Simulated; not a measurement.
Property card for PbO$_{2}$

PbO$_{2}$:
```
CELL_PARAMETERS angstrom
      4.93646     0.00000     0.00000
      0.00000     4.93646     0.00000
      0.00000     0.00000     3.38900
ATOMIC_POSITIONS crystal
  Pb 0.00000 0.00000 0.00000
  Pb 0.50000 0.50000 0.50000
  O  0.30740 0.30740 0.00000
  O  0.19260 0.80740 0.50000
  O  0.69260 0.69260 0.00000
  O  0.80740 0.19260 0.50000
```

Space group P4_2/mnm (No. 136), rutile; conventional cell a = b = 4.9365 Å, c = 3.3890 Å, α = β = γ = 90.00°.

Method: LDA (plane waves, PAW). Geometry: relaxed at this level of theory. Other levels are named where they apply.

Cell and energy:

```json
{
  "volume_per_atom": "13.76 Å³",
  "density": "9.62 g/cm³",
  "Formation energy from the elements (no fitted shifts)": "-0.91 eV/atom"
}
```

Electronic structure:

```json
{
 "electronic_character": "metallic (no gap)",
 "Density of states at the Fermi level": "0.04 states/eV per atom (mean over ±0.08 eV)"
}
```

Mechanics:

```json
{
 "Bulk modulus (Birch–Murnaghan fit)": "1380 kbar",
 "Pressure derivative B′": "5.6"
}
```

Phonons:

```json
{
  "highest_zone_centre_frequency": "638 cm⁻¹",
  "zone_centre_stability": "unstable, softest mode 24i cm⁻¹"
}
```

Measured values beside these (the calculation is for a static lattice, so differences also hold thermal and zero-point effects unless the basis says static lattice):

| quantity | measured | LDA | basis and source |
|---|---|---|---|
| a (Å) | 4.958 | 4.936 | room temperature; as given in Zenji Hiroi, Progress in Solid State Chemistry (2015), arXiv:1503.02262 |
| c (Å) | 3.388 | 3.389 | room temperature; as given in Zenji Hiroi, Progress in Solid State Chemistry (2015), arXiv:1503.02262 |
| ΔH_f (eV/atom) | -0.95 | -0.91 | room temperature; 298 K; as given in arXiv:1811.08952 |

The cell keeps a stress of up to 0.2 GPa. The cell was relaxed with LDA under the symmetry of its start; of distortions, only those at the zone centre were tested, and some modes there are weakly imaginary. A small band overlap can be real or an error of a semilocal functional. As this level gives no gap, phonon frequencies hold no LO–TO term and depend on the k-mesh and smearing (Fermi–Dirac, 0.1 eV here). The references are the lowest solids computed at this level, not always the standard phases (solids in place of the gases). Spin–orbit coupling is left out wherever it is not named.

Potentials: the later of the program's two PAW sets.
